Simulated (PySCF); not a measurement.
## Computed and published core binding energies of `CCCCO`

The experiment to reproduce (core binding energies): C 1s of C4 292.03 eV [1]; O 1s of O5 538.58 eV [1]. Sources and the comparison follow the method.

Species: C4H10O.
Numbering: `[CH3:1][CH2:2][CH2:3][CH2:4][OH:5]`

Structure used (PBE0-D3(BJ)/def2-SVP), in Å, numbered top down from 1:
```
atom  x, y, z in Å
C1    -2.1910    0.0887    0.3687
C2    -0.8612    0.0082   -0.3638
C3     0.3384    0.0074    0.5713
C4     1.6657   -0.0755   -0.1497
O5     2.6952   -0.0533    0.8030
H6    -2.3213   -0.7659    1.0520
H7    -3.0410    0.0887   -0.3306
H8    -2.2573    1.0062    0.9751
H9    -0.7760    0.8547   -1.0686
H10   -0.8393   -0.9031   -0.9879
H11    0.3385    0.9184    1.1944
H12    0.2727   -0.8422    1.2729
H13    1.7477    0.7715   -0.8627
H14    1.6916   -1.0041   -0.7584
H15    3.5372   -0.0996    0.3419
```

Method used: delta-SCF UKS SCAN, pcX-2 on the ionised atom, pcseg-1 elsewhere, spin-free X2C (PySCF 2.14.0). These are vertical core ionisation energies against the vacuum level, from separate self-consistent calculations with and without the core hole.

```tsv
atom	environment	level	this calculation (eV)	reference (eV)	difference (eV)	source
C4	carbinol carbon (C–OH)	C 1s	292.04	292.03	+0.01	[1]
O5	alcohol oxygen	O 1s	538.71	538.58	+0.13	[1]
```

[1] measured, gas; Abu-samha, Wang, Carroll, Saethre, Boerve, Phys. Chem. Chem. Phys. 2026 (oxygen 1s photoelectron spectroscopy of gaseous alcohols) Note: vertical.

Q: How far is it from the measured entries?

A: Over the 2 different measured values (2 distinct lines) the mean signed difference is +0.07 eV, the mean unsigned one 0.07 eV and the largest 0.13 eV. The calculation is vertical and has no vibrational structure, and measured positions depend on the energy calibration.

Q: What does the calculation give for the levels without a reference value here?

A: C1 C 1s 290.57 eV; C2 C 1s 290.61 eV; C3 C 1s 290.42 eV.

Lowest listed C 1s: C3, bonded to 2 C and 2 H. Highest, 1.62 eV above it: C4, bonded to O, C and 2 H. Summing the Pauling electronegativity differences to the bonded atoms, each weighted by its formal bond order, gives -0.70 for the lowest site and +0.19 for the highest; no listed site has a larger sum than the highest. The smallest sum, -1.05, belongs to C1, 0.15 eV above the lowest. The values 290.57 and 290.61 eV lie too close for their order to be trusted.

Isolated species at its PBE0-D3(BJ)/def2-SVP geometry (one conformer only).

Time and hardware: the PySCF run behind this (15 atoms in its input) took 23 s on one thread (processor not recorded).
